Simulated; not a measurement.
# BH2Cl: trial inputs and their diagnosis

Aim: try 2 inputs for BH2Cl as typed, read how each ends, and find what has to change.

The runs use an electronic-structure code, Gaussian basis; the settings change from run to run.

**1. The relaxed structure**

The structure was relaxed beforehand with PBE0-D4 in a triple-zeta def2 set.

4 atoms, charge 0, spin multiplicity 1.

Atoms are counted from 1 here; the program's logs count them from 0.

Bond lengths: B1–H2 1.190 Å, B1–H3 1.190 Å, B1–Cl4 1.733 Å. Angles: H2–B1–H3 123.7°, H2–B1–Cl4 118.2°, H3–B1–Cl4 118.2°.

**2. Input 1**

Input file in.yaml:

```yaml
crystal:
  periodic: [true, true, true]
  atoms:
    - {symbol: B, position_ang: [0.078899, 0.130304, -0.000447]}
    - {symbol: H, position_ang: [1.267451, 0.067596, 0.016021]}
    - {symbol: H, position_ang: [-0.527568, 1.154366, -0.019312]}
    - {symbol: Cl, position_ang: [-0.818792, -1.352277, 0.003749]}
basis:
  gaussian: {orbitals: def2-SVPD}
hamiltonian: {xc: {name: revPBE}, dispersion: d3bj}
scf: {omitted_lower_state_checks: [starts]}
output: {forces: true}
```

Started as:

```
$ dft run in.yaml --threads 4 --pin off --events-out ev --progress --plain --max-ram 3916MiB
```

Log:

```text
Error: YAML parse error: error: line 2 column 3: crystal: missing field `lattice` (a structure is typed as `lattice` and `atoms`, a molecule's as `atoms` in Å alone, or read from a run's directory, `checkpoint`)
 --> <input>:2:3
  |
1 | crystal:
2 |   periodic: [true, true, true]
  |   ^ crystal: missing field `lattice` (a structure is typed as `lattice` and `atoms`, a molecule's as `atoms` in Å alone, or read from a run's directory, `checkpoint`)
3 |   atoms:
4 |     - {symbol: B, position_ang: [0.078899, 0.130304, -0.000447]}
  |
```

Wall time 0.05 s (4 threads of Arm Neoverse V1, shared host).

What is wrong: The program refused the input. The molecule is marked periodic without a cell. Fix: set periodic to false, or give a lattice.

**3. Input 2**

Input file in.yaml:

```yaml
crystal:
  periodic: [false, false, false]
  atoms:
    - {symbol: B, position_ang: [0.078899, 0.130304, -0.000447]}
    - {symbol: H, position_ang: [1.267451, 0.067596, 0.016021]}
    - {symbol: H, position_ang: [-0.527568, 1.154366, -0.019312]}
    - {symbol: Cl, position_ang: [-0.818792, -1.352277, 0.003749]}
basis:
  gaussian: {orbitals: def2-mTZVPP}
total_charge: -2
magnetization: {spin_polarized: true, initial_magnetization: 0}
hamiltonian: {xc: {name: revPBE0}, pseudopotentials: {relativity: scalar}}
scf: {omitted_lower_state_checks: [starts]}
output: {forces: true}
```

Launched as before.

Log, cut to the lines that bear on the results:

```text
Functional definition: revPBE0
  name "revPBE0"
  cite "Zhang & Yang, Phys. Rev. Lett. 80, 890 (1998) doi:10.1103/PhysRevLett.80.890"
  cite "Adamo & Barone, J. Chem. Phys. 110, 6158 (1999) doi:10.1063/1.478522"
  cite "Perdew, Burke & Ernzerhof, Phys. Rev. Lett. 77, 3865 (1996) doi:10.1103/PhysRevLett.77.3865"
[...]
514 factors; integrals over basis functions are off by at most 1.2e-3 eV
[...]
mean field -13256.89535263 eV, -487.1819183626 hartree, gradient 1.9e-5 eV, S^2 0.000000; 0 other end points of the search recorded, 0 dependent functions left out
[...]
reference -13256.89538161 eV, -487.1819194278 hartree; 13, 13 occupied and 43, 43 virtual orbitals, 514 factors
Total energy: -13256.89538161 eV, -487.1819194278 hartree
Relativity: scalar
Atom 0 at     0.078899     0.130304    -0.000447 Å, force     2.006656     3.314076    -0.009862 eV/Å
Atom 1 at     1.267451     0.067596     0.016021 Å, force     0.703467    -0.077996     0.010296 eV/Å
Atom 2 at    -0.527568     1.154366    -0.019312 Å, force    -0.395178     0.587164    -0.011330 eV/Å
Atom 3 at    -0.818792    -1.352277     0.003749 Å, force    -2.314945    -3.823244     0.010896 eV/Å
Dipole moment:    -1.024351    -1.691758     0.005020 e Å
Checks for a lower state left out: starts
```

It took 0.8 s on 4 threads of Arm Neoverse V1, shared host.

What is wrong: The run converged, but a converged run isn't a right one. The charge is far from anything that the molecule holds. It asks for charge -2; the species has 0. Its energy belongs to another ion. Cure: type the charge that the molecule really has.

**4. Summary**

```tsv
input	level	ended	cause	time
1	revPBE/def2-SVPD	refused	the molecule is marked periodic without a cell	0.05 s
2	revPBE0/def2-mTZVPP	converged	the charge is far from anything that the molecule holds	0.8 s
```

In words: 1 refused, 1 converged. A refusal costs next to no computing time. The dangerous case is the input that converges on a wrong geometry, charge, spin, basis or grid: often only a look at the input shows it.

A small anion of this charge may not be bound in the gas phase; the finite basis can hold electrons that would leave.
